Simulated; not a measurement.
# AlNi: computed property card

AlNi:
```xyz
2
Lattice="2.8630 0.0000 0.0000 0.0000 2.8630 0.0000 0.0000 0.0000 2.8640" Properties=species:S:1:pos:R:3 pbc="T T T"
Al     0.0000     0.0000     0.0000
Ni     1.4315     1.4315     1.4320
```

Space group Pm-3m (No. 221), CsCl type; conventional cell a = 2.8633 Å, b = 2.8633 Å, c = 2.8633 Å, α = 90.00°, β = 90.00°, γ = 90.00°.

Method: plane-wave PAW r²SCAN. Structure relaxed to zero pressure with the same functional. Other levels are named where they apply.

Cell and energy:

| Item | Result |
|---|---|
| Volume per atom | 11.74 Å³ |
| Density | 6.06 g/cm³ |
| Formation energy from the elements (no fitted shifts) | -0.68 eV/atom |

Electronic structure:

| Quantity | Value |
|---|---|
| Electronic character | metallic (no gap) |
| Density of states at the Fermi level | 0.40 states/eV per atom (mean over ±0.08 eV) |

Mechanics:

| Property | Result |
|---|---|
| Bulk modulus (Birch–Murnaghan fit) | 176 GPa |
| Pressure derivative B′ | 4.3 |
| Mechanical stability | stable (all eigenvalues of C positive) |
| Hill bulk and shear moduli | 176 and 84.0 GPa |
| Young's modulus | 217 GPa |
| Poisson's ratio | 0.29 |
| Debye temperature from the elastic constants | 544 K |

Phonons:

| Property | Result |
|---|---|
| Highest zone-centre frequency | 309 cm⁻¹ |
| Zone-centre stability | no imaginary mode at Γ |

Charges:

| Item | Value |
|---|---|
| Bader charges | Al +1.88, Ni -1.88 e |

Measured values beside these (the calculation is for a static lattice, so differences also hold thermal and zero-point effects unless the basis says static lattice):

| quantity | measured | r²SCAN | basis and source |
|---|---|---|---|
| a (Å) | 2.882 | 2.863 | static lattice; 0 K; as given in H. Levämäki, M. P. J. Punkkinen, K. Kokko et al., Physical Review B (2014), arXiv:1402.3671 |
| B₀ (GPa) | 156 | 176 | room temperature; as given in arXiv:1910.09660 |
| ΔH_f (eV/atom) | -0.64 | -0.68 | room temperature; 298 K; as given in Amanda Wang, Ryan Kingsbury, Matthew McDermott et al., Scientific Reports (2021), doi:10.1038/s41598-021-94550-5 |

The cell was relaxed with r²SCAN under the symmetry of its start. No spin polarisation was allowed. As this level gives no gap, shear constants depend on the k-mesh and smearing (Fermi–Dirac, 0.1 eV here). As this level gives no gap, phonon frequencies hold no LO–TO term and depend on the k-mesh and smearing (Fermi–Dirac, 0.1 eV here). Point labels and valley counts follow the cell and symmetry of the run, lower than the named group. The references are the lowest solids computed at this level, not always the standard phases.

Potentials: the later of the program's two PAW sets.
